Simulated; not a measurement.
With DFT-r²SCAN with PAW potentials, Cd in the hcp (Mg type) structure (P6_3/mmc) relaxes to a = 2.974 Å, c = 5.722 Å.

Electronic character: metallic (no gap).

Measured, for comparison: V (Å³/atom) 21.01 [static lattice; 0 K; as given in K. Lejaeghere, V. Van Speybroeck, G. Van Oost et al., Critical reviews in solid state and materials sciences (2013), arXiv:1204.2733] against 21.91. The calculation is for a static lattice.

The cell was relaxed with r²SCAN under the symmetry of its start. Axis ratios of metals converge slowly with the k-mesh, so a and c are less sure than the volume. Scalar-relativistic: spin–orbit coupling is off unless named, which matters more the heavier the elements.

Potentials: the later of the program's two PAW sets.
